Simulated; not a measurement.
# Al2H2 (singlet): one geometry, many settings at angle Al2–Al1–H3 = 161.9°, part 2 of 2

Gaussian basis; the settings change from run to run. Earlier steps stand in the parts before.

### Step 6. CASCI(6,5)/6-31G

The input, in.yaml:

```yaml
crystal:
  periodic: [false, false, false]
  atoms:
    - {symbol: Al, position_ang: [0.000000, 0.334619, 1.260744]}
    - {symbol: Al, position_ang: [0.000000, -0.309653, -1.293996]}
    - {symbol: H, position_ang: [0.000000, 1.200452, 2.632789]}
    - {symbol: H, position_ang: [0.000000, -1.868774, -1.742677]}
basis:
  gaussian: {orbitals: 6-31G}
correlation: {active_space: {window: {electrons: 6, orbitals: 5}, fixed_orbitals: true}}
accuracy: high
```

Started as:

```sh
> dft run in.yaml --threads 1 --pin off --events-out ev --progress --plain --max-ram 2393MiB
```

The program printed:

```text
Functional definition: HF
  name "HF"
  cite "Fock, Z. Phys. 61, 126 (1930) doi:10.1007/BF01340294"
  parent pbe
  exchange = exact_x
  correlation = 0
641 factors; integrals over basis functions are off by at most 3.1e-9 eV
mean field evaluation 1: about -13192.8396 eV, gradient 7.9e0 eV
mean field evaluation 2: about -13192.8422 eV, gradient 7.9e0 eV
mean field evaluation 4: about -13193.3951 eV, gradient 8.2e-1 eV
mean field evaluation 8: about -13193.4131 eV, gradient 1.5e-3 eV
mean field evaluation 16: about -13190.6063 eV, gradient 9.6e0 eV
mean field evaluation 32: about -13193.0414 eV, gradient 3.8e0 eV
mean field -13193.41306177 eV, -484.8489872034 hartree, gradient 6.4e-8 eV, S^2 0.000000; 4 other end points of the search recorded, 0 dependent functions left out
reference -13193.41306177 eV, -484.8489872034 hartree; 14, 14 occupied and 16, 16 virtual orbitals, 641 factors
state -13193.73720661 eV, -484.8608993067 hartree
Total energy: -13193.73720661 eV, -484.8608993067 hartree
```

Wall time 0.48 s (1 thread of Arm Neoverse V1, shared host).

From the report: 52 determinants; active occupations 2.00, 2.00, 1.90, 0.09, 0.02.

### Step 7. CCSDT(Q)/B on UHF/6-31G

Changes to in.yaml since step 6:

```diff
@@ -9,3 +9,3 @@
   gaussian: {orbitals: 6-31G}
-correlation: {active_space: {window: {electrons: 6, orbitals: 5}, fixed_orbitals: true}}
-accuracy: high
+magnetization: {spin_polarized: true, initial_magnetization: 0}
+correlation: {method: ccsdt_q_b, electrons: valence}
```

Launched as before.

The program printed, shortened:

```text
Functional definition: HF
  name "HF"
  cite "Fock, Z. Phys. 61, 126 (1930) doi:10.1007/BF01340294"
  parent pbe
[...]
603 factors; integrals over basis functions are off by at most 1.3e-7 eV
[...]
mean field -13193.65939392 eV, -484.8580397431 hartree, gradient 2.6e-6 eV, S^2 0.775761; 26 other end points of the search recorded, 0 dependent functions left out
determinant -13193.65939392 eV, -484.8580397431 hartree, with singles and doubles -13196.01309839 eV, -484.9445367867 hartree
determinant -13193.64577891 eV, -484.8575394007 hartree, with singles and doubles -13196.02856873 eV, -484.9451053113 hartree
determinant -13193.62124899 eV, -484.8566379427 hartree, with singles and doubles -13196.02547114 eV, -484.9449914772 hartree
determinant -13193.49357679 eV, -484.8519460759 hartree, with singles and doubles -13195.75945631 eV, -484.9352156124 hartree
[...]
determinant -13193.64577891 eV, -484.8575394007 hartree, with singles and doubles -13196.05924358 eV, -484.9462325915 hartree
determinant -13193.62124899 eV, -484.8566379427 hartree, with singles and doubles -13196.04100660 eV, -484.9455623949 hartree
determinant -13193.49357679 eV, -484.8519460759 hartree, with singles and doubles -13195.78863225 eV, -484.9362878084 hartree
10 core orbitals not correlated: weight in the atoms' cores, before any rotation towards them, 1.000 or more for the frozen orbitals, at most 0.000 for the correlated occupied ones
reference -13193.64577891 eV, -484.8575394007 hartree; 4, 4 occupied and 16, 16 virtual orbitals, 603 factors
second order -1.55840239 eV of doubles, -0.00000000 eV of singles
cycle   1  -2.00624204 eV  change   -4.5e-1 eV  update   8.9e-2
[...]
cycle  50  -2.52669844 eV  change   -1.2e-7 eV  update   2.0e-7
perturbative correction -0.00749471 eV, -0.0002754254 hartree
Total energy: -13196.17997206 eV, -484.9506692811 hartree
```

Run time: 11 s. Hardware: 1 thread of Arm Neoverse V1, shared host.

From the report: ⟨S²⟩ of the determinant 0.791 (pure singlet: 0.00); correlation -2.5342 eV; T1 0.155; largest double amplitude 0.23. The determinant is far from a pure spin state, so its energy mixes those of several spin states (harmless only where they are near-degenerate, as at dissociation).

### Step 8. CCSD(T) on RHF/6-31G

Changes to in.yaml since step 7:

```diff
@@ -9,3 +9,5 @@
   gaussian: {orbitals: 6-31G}
-magnetization: {spin_polarized: true, initial_magnetization: 0}
-correlation: {method: ccsdt_q_b, electrons: valence}
+magnetization: {spin_polarized: false}
+correlation: {method: ccsd_t, electrons: outside_noble_gas}
+accuracy: high
+output: {forces: true}
```

Launched as before.

The program printed, shortened:

```text
Functional definition: HF
  name "HF"
  cite "Fock, Z. Phys. 61, 126 (1930) doi:10.1007/BF01340294"
  parent pbe
[...]
641 factors; integrals over basis functions are off by at most 3.1e-9 eV
[...]
mean field -13193.41306177 eV, -484.8489872034 hartree, gradient 6.4e-8 eV, S^2 0.000000; 4 other end points of the search recorded, 0 dependent functions left out; unrestricted orbitals would lower it
determinant -13193.41306177 eV, -484.8489872034 hartree, with singles and doubles -13196.06826637 eV, -484.9465641727 hartree
determinant -13191.37674724 eV, -484.7741540248 hartree, with singles and doubles -13194.37127336 eV, -484.8842008298 hartree
10 core orbitals not correlated: weight in the atoms' cores, before any rotation towards them, 1.000 or more for the frozen orbitals, at most 0.000 for the correlated occupied ones
reference -13193.41306177 eV, -484.8489872034 hartree; 4, 4 occupied and 16, 16 virtual orbitals, 641 factors
second order -1.79934101 eV of doubles, -0.00000000 eV of singles
cycle   1  -2.65466693 eV  change    5.4e-4 eV  update   1.6e-3
[...]
cycle  22  -2.65433730 eV  change  -6.1e-10 eV  update  5.5e-10
perturbative correction -0.07429831 eV, -0.0027304126 hartree
[...]
Total energy: -13196.14169738 eV, -484.9492627126 hartree
Atom 0 at     0.000000     0.334619     1.260744 Å, force    -0.000000    -1.194765     0.184839 eV/Å
Atom 1 at     0.000000    -0.309653    -1.293996 Å, force     0.000000     0.987115    -0.378701 eV/Å
Atom 2 at     0.000000     1.200452     2.632789 Å, force     0.000000     0.714270     0.053091 eV/Å
Atom 3 at     0.000000    -1.868774    -1.742677 Å, force    -0.000000    -0.506620     0.140771 eV/Å
Dipole moment:     0.000000     0.105112     0.161196 e Å
```

Wall time 1.4 s (1 thread of Arm Neoverse V1, shared host).

From the report: correlation -2.7286 eV; T1 0.034; largest double amplitude 0.19.

### Step 9. CCSD(T)/6-31G

Changes to in.yaml since step 8:

```diff
@@ -10,2 +10,3 @@
 magnetization: {spin_polarized: false}
+hamiltonian: {xc: {name: PBE}}
 correlation: {method: ccsd_t, electrons: outside_noble_gas}
```

The command is unchanged.

The program printed, shortened:

```text
Functional definition: PBE
  name "PBE"
  cite "Perdew, Burke & Ernzerhof, Phys. Rev. Lett. 77, 3865 (1996) doi:10.1103/PhysRevLett.77.3865"
  parent pbe
[...]
641 factors; integrals over basis functions are off by at most 3.1e-9 eV
[...]
mean field -13214.90721018 eV, -485.6388825884 hartree, gradient 1.6e-8 eV, S^2 0.000000; 4 other end points of the search recorded, 0 dependent functions left out; unrestricted orbitals would lower it
10 core orbitals not correlated: weight in the atoms' cores, before any rotation towards them, 1.000 or more for the frozen orbitals, at most 0.000 for the correlated occupied ones
reference -13192.94317886 eV, -484.8317193249 hartree; 4, 4 occupied and 16, 16 virtual orbitals, 641 factors
second order -2.08286786 eV of doubles, -0.24425735 eV of singles
cycle   1  -2.72409741 eV  change   -4.0e-1 eV  update   8.4e-2
[...]
cycle  28  -2.98817943 eV  change  -4.6e-10 eV  update  6.3e-10
perturbative correction -0.08624031 eV, -0.0031692730 hartree
[...]
Total energy: -13196.01759860 eV, -484.9447021667 hartree
Atom 0 at     0.000000     0.334619     1.260744 Å, force    -0.000000    -1.202649     0.187066 eV/Å
Atom 1 at     0.000000    -0.309653    -1.293996 Å, force    -0.000000     0.993630    -0.385681 eV/Å
Atom 2 at     0.000000     1.200452     2.632789 Å, force     0.000000     0.720804     0.057590 eV/Å
Atom 3 at     0.000000    -1.868774    -1.742677 Å, force     0.000000    -0.511785     0.141025 eV/Å
Dipole moment:     0.000000     0.105457     0.162731 e Å
```

It took 7 s on 1 thread of Arm Neoverse V1, shared host.

From the report: correlation -3.0744 eV; T1 0.023; largest double amplitude 0.20. The orbitals are Kohn-Sham ones, so correlation energy and T1 don't compare with those on Hartree-Fock orbitals.

### Step 10. FCI/STO-3G

The input, in.yaml:

```yaml
crystal:
  periodic: [false, false, false]
  atoms:
    - {symbol: Al, position_ang: [0.000000, 0.334619, 1.260744]}
    - {symbol: Al, position_ang: [0.000000, -0.309653, -1.293996]}
    - {symbol: H, position_ang: [0.000000, 1.200452, 2.632789]}
    - {symbol: H, position_ang: [0.000000, -1.868774, -1.742677]}
basis:
  gaussian: {orbitals: STO-3G}
hamiltonian: {pseudopotentials: {relativity: scalar}}
correlation: {method: fci, electrons: outside_noble_gas}
scf: {lower_state_search: light}
```

Same command.

The program printed, shortened:

```text
Functional definition: HF
  name "HF"
  cite "Fock, Z. Phys. 61, 126 (1930) doi:10.1007/BF01340294"
  parent pbe
[...]
321 factors; integrals over basis functions are off by at most 2.6e-8 eV
[...]
mean field -13052.43494628 eV, -479.6681370177 hartree, gradient 7.2e-7 eV, S^2 0.000000; 3 other end points of the search recorded, 0 dependent functions left out; unrestricted orbitals would lower it
10 core orbitals not correlated: weight in the atoms' cores, before any rotation towards them, 0.999 or more for the frozen orbitals, at most 0.001 for the correlated occupied ones
reference -13052.43494628 eV, -479.6681370177 hartree; 4, 4 occupied and 6, 6 virtual orbitals, 321 factors
state -13054.89759505 eV, -479.7586376905 hartree
Total energy: -13054.89759505 eV, -479.7586376905 hartree
Relativity: scalar
```

It took 0.51 s on 1 thread of Arm Neoverse V1, shared host.

From the report: 22,148 determinants, symmetry A'.

### Step 11. All runs side by side

Where basis and cores are those of an earlier FCI/6-31G run (-13196.1818 eV), and the state is the same kind, the miss against it is given. † marks a result that the program doubts.

```csv
level,correlated,functions,energy (eV),from FCI (meV),time
"MRCISD+Q(4,3)/6-31G (mean of several states) †",all,30,-13195.9356,,2.7 s
"NEVPT2(4,6)/6-31G (excited root 1 of an average, relativity set) †",all,30,-13216.6705,,3 s
"NEVPT4(SD)(4,5)/6-31G (beside a point charge, relativity set) †",valence,30,-13217.4750,,1.2 s
"NEVPT2(4,8)/6-31G",outside noble gas,30,-13195.6818,499.9,2.3 s
"CASCI(6,5)/6-31G",,30,-13193.7372,2444.6,0.48 s
CCSDT(Q)/B on UHF/6-31G,valence,30,-13196.1800,1.8,11 s
CCSD(T) on RHF/6-31G,outside noble gas,30,-13196.1417,40.1,1.4 s
CCSD(T)/6-31G (on PBE orbitals),outside noble gas,30,-13196.0176,164.2,7 s
FCI/STO-3G (relativity set),outside noble gas,20,-13054.8976,,0.51 s
```

### Step 12. Summary of results

This closing draws on all 2 parts.

| quantity | value |
| --- | --- |
| runs | 9 |
| quickest | CASCI(6,5)/6-31G, 0.48 s |
| slowest | CCSDT(Q)/B on UHF/6-31G, 11 s |

In words: Total energies in different bases, with other cores or another treatment of relativity can't be set against each other. CCSDT(Q)/B on UHF/6-31G took 22 times as long as CASCI(6,5)/6-31G; the jobs differ in more than the method. Among the correlated runs with a miss given, it spans +2 to +500 meV. Hartree-Fock, CASSCF and CASCI lack dynamic correlation by design. Cores frozen from Kohn-Sham orbitals shift the total energy.
